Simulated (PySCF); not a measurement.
# CH2F2 (difluoromethane) at B3LYP/aug-cc-pVDZ

Aim: the energy change on altering one bond length of CH2F2 (difluoromethane) at B3LYP/aug-cc-pVDZ, from 2 runs. Input form: a Python script.

The results are computed with PySCF 2.14.0.

4 further runs of the same task are left out: 4 set aside as unsound or not needed. Runs told in other sessions of the task aren't counted.

**Experimental background.**

NIST CCCBDB quotes, for the gas: dipole moment 1.97 D.

How close the calculation comes is told below.

### 1 The structure to begin with

CH2F2 has 5 atoms, charge 0, and is taken as a singlet. SMILES: `FCF`. The shape is that of a PBE0-D4/def2-TZVP optimisation.

Bond lengths: F1–C2 1.351 Å, C2–F3 1.351 Å, C2–H4 1.093 Å, C2–H5 1.094 Å. Angles: F1–C2–F3 108.6°, F1–C2–H4 108.8°, F1–C2–H5 108.8°, F3–C2–H4 108.8°, F3–C2–H5 108.8°, H4–C2–H5 113.0°.

### 2 The energy at B3LYP/aug-cc-pVDZ

run.py reads:

```python
from pyscf import gto, dft

system = gto.Mole()
system.atom = '''
F     -1.073300     0.191200     0.698300
C      0.010100    -0.016900    -0.082300
F      1.090500    -0.179200     0.713200
H     -0.142700    -0.932900    -0.659500
H      0.165300     0.864200    -0.711100
'''
system.max_memory = 1860
system.basis = 'aug-cc-pvdz'
system.verbose = 4
system.spin = 0
system.build()

calc0 = dft.RKS(system)
calc0.xc = 'b3lyp'
calc0.grids.level = 5
calc0.conv_tol = 1e-10
calc0.kernel()
if not calc0.converged:
    calc0 = calc0.newton().run(calc0.mo_coeff, calc0.mo_occ)

energy = calc0.e_tot
print('Final energy', energy)
```

Started as:

```console
$ OMP_NUM_THREADS=1 python run.py
```

The program printed:

```text
PySCF version 2.14.0

[INPUT] num. atoms = 5
[INPUT] num. electrons = 26
[INPUT] charge = 0
[INPUT] spin (= nelec alpha-beta = 2S) = 0
[INPUT] symmetry False subgroup None
[INPUT] Mole.unit = angstrom
[INPUT] Symbol           X                Y                Z      unit          X                Y                Z       unit  Magmom
[INPUT]  1 F     -1.073300000000   0.191200000000   0.698300000000 AA   -2.028243049496   0.361315635017   1.319595752784 Bohr   0.0
[INPUT]  2 C      0.010100000000  -0.016900000000  -0.082300000000 AA    0.019086233858  -0.031936371505  -0.155524460052 Bohr   0.0
[INPUT]  3 F      1.090500000000  -0.179200000000   0.713200000000 AA    2.060746338838  -0.338638921522   1.347752672040 Bohr   0.0
[INPUT]  4 H     -0.142700000000  -0.932900000000  -0.659500000000 AA   -0.269663917975  -1.762925501607  -1.246274379151 Bohr   0.0
[INPUT]  5 H      0.165300000000   0.864200000000  -0.711100000000 AA    0.312371728391   1.633101316849  -1.343784247178 Bohr   0.0

nuclear repulsion = 77.4682105673984
number of shells = 34
number of NR pGTOs = 127
number of NR cGTOs = 87
basis = aug-cc-pvdz
ecp = {}

******** <class 'pyscf.dft.rks.RKS'> ********
method = RKS
initial guess = minao
damping factor = 0
level_shift factor = 0
DIIS = <class 'pyscf.scf.diis.CDIIS'>
diis_start_cycle = 1
diis_space = 8
diis_damp = 0
SCF conv_tol = 1e-10
SCF conv_tol_grad = None
SCF max_cycles = 50
direct_scf = True
direct_scf_tol = 1e-13
XC library pyscf.dft.libxc version 7.0.0
    S. Lehtola, C. Steigemann, M. J.T. Oliveira, and M. A.L. Marques.,  SoftwareX 7, 1–5 (2018)
XC functionals = b3lyp
    P. J. Stephens, F. J. Devlin, C. F. Chabalowski, and M. J. Frisch.,  J. Phys. Chem. 98, 11623 (1994)
radial grids:
    Treutler-Ahlrichs [JCP 102, 346 (1995); DOI:10.1063/1.469408] (M4) radial grids

becke partition: Becke, JCP 88, 2547 (1988); DOI:10.1063/1.454033
pruning grids: <function nwchem_prune>
grids dens level: 5
symmetrized grids: False
atomic radii adjust function: <function treutler_atomic_radii_adjust>
small_rho_cutoff = 0
Set gradient conv threshold to 1e-05
Initial guess from minao.
tot grids = 177816
init E= -239.249716681991
  HOMO = -0.362568317137685  LUMO = -0.0118433514599188  gap/eV = 9.54371
cycle= 1 E= -238.960831869853  delta_E= 0.289  |g|= 0.588  |ddm|= 2.56
  HOMO = -0.315687322705879  LUMO = -0.0179087693968105  gap/eV = 8.10297
cycle= 2 E= -238.878592663437  delta_E= 0.0822  |g|= 0.939  |ddm|= 0.835
  HOMO = -0.359099310993471  LUMO = -0.00930094290587746  gap/eV = 9.51850
cycle= 3 E= -239.018107472808  delta_E= -0.14  |g|= 0.0301  |ddm|= 0.505
  HOMO = -0.355941340635987  LUMO = -0.00877864014786489  gap/eV = 9.44678
cycle= 4 E= -239.018230749039  delta_E= -0.000123  |g|= 0.00906  |ddm|= 0.0263
  HOMO = -0.35758892277605  LUMO = -0.00892608784980276  gap/eV = 9.48760
cycle= 5 E= -239.018244501458  delta_E= -1.38e-05  |g|= 0.00284  |ddm|= 0.00811
  HOMO = -0.357188623751903  LUMO = -0.00885523888456152  gap/eV = 9.47863
cycle= 6 E= -239.018246466152  delta_E= -1.96e-06  |g|= 0.000108  |ddm|= 0.00255
  HOMO = -0.357202368490483  LUMO = -0.00886099088260295  gap/eV = 9.47885
cycle= 7 E= -239.018246468814  delta_E= -2.66e-09  |g|= 3.07e-05  |ddm|= 0.000112
  HOMO = -0.357201299595208  LUMO = -0.00886018186725668  gap/eV = 9.47884
cycle= 8 E= -239.018246468961  delta_E= -1.47e-10  |g|= 5.13e-06  |ddm|= 2.28e-05
  HOMO = -0.357201059233086  LUMO = -0.00886017306590858  gap/eV = 9.47884
cycle= 9 E= -239.018246468964  delta_E= -3.07e-12  |g|= 4.23e-06  |ddm|= 5.02e-06
  HOMO = -0.357200872682667  LUMO = -0.0088601602850753  gap/eV = 9.47883
Extra cycle  E= -239.018246468958  delta_E= 5.68e-12  |g|= 7.04e-06  |ddm|= 5.88e-06
converged SCF energy = -239.018246468958
Final energy -239.01824646895815
```

It took 4.5 s on 1 thread of AMD EPYC 9R45 (Zen 5), shared host; peak memory 0.42 GiB.

### 3 The distorted shape, same level

run.py reads:

```python
from pyscf import gto, dft

mol = gto.M(
    atom='''
F       -1.259544      -0.866143       1.452876
C       -0.176144      -1.074243       0.672276
F        0.904256      -1.236543       1.467776
H       -0.328944      -1.990243       0.095076
H        0.165300       0.864200      -0.711100
''',
    max_memory=1860,
    verbose=3,
    spin=0,
    basis='aug-cc-pvdz',
)

mf = dft.RKS(mol, xc='b3lyp')
mf.conv_tol = 1e-10
mf.grids.level = 5
mf.kernel()
if not mf.converged:
    mf = mf.newton().run(mf.mo_coeff, mf.mo_occ)

etot = mf.e_tot
print('E(%s) = %.9f' % ('B3LYP', etot))
```

Started as:

```console
$ OMP_NUM_THREADS=1 python run.py
```

The program printed:

```text
converged SCF energy = -238.84991770496
E(B3LYP) = -238.849917705
```

It took 4.8 s on 1 thread of AMD EPYC 9R45 (Zen 5), shared host; peak memory 0.42 GiB.

### 4 What came out

Level: B3LYP/aug-cc-pVDZ.

| quantity | value |
| --- | --- |
| first shape: total energy | -239.01825 Eh |
| first shape: dipole moment | 1.92 D |
| first shape: HOMO energy | -9.72 eV |
| first shape: LUMO energy | -0.24 eV |
| first shape: HOMO–LUMO gap | 9.48 eV |
| distorted shape: total energy | -238.84992 Eh |
| distorted shape: dipole moment | 1.53 D |
| distorted shape: HOMO energy | -7.52 eV |
| distorted shape: LUMO energy | -4.00 eV |
| distorted shape: HOMO–LUMO gap | 3.52 eV |
| energy change with the C2–H5 bond stretched from 1.094 to 2.406 Å | 4.580 eV |

In words: One bond (distorted shape) is far stretched, which a spin-restricted single reference describes badly; a broken-symmetry solution may lie lower. With the C2–H5 bond stretched from 1.094 to 2.406 Å the energy rises by 4.58 eV (442 kJ/mol). The first shape isn't relaxed at this level, so the change isn't measured from a minimum. A restricted reference can't describe the breaking bond well at this length. Experiment gives 1.97 D for the dipole moment (NIST CCCBDB), so the computed value is 0.05 D (2.6 %) too low.
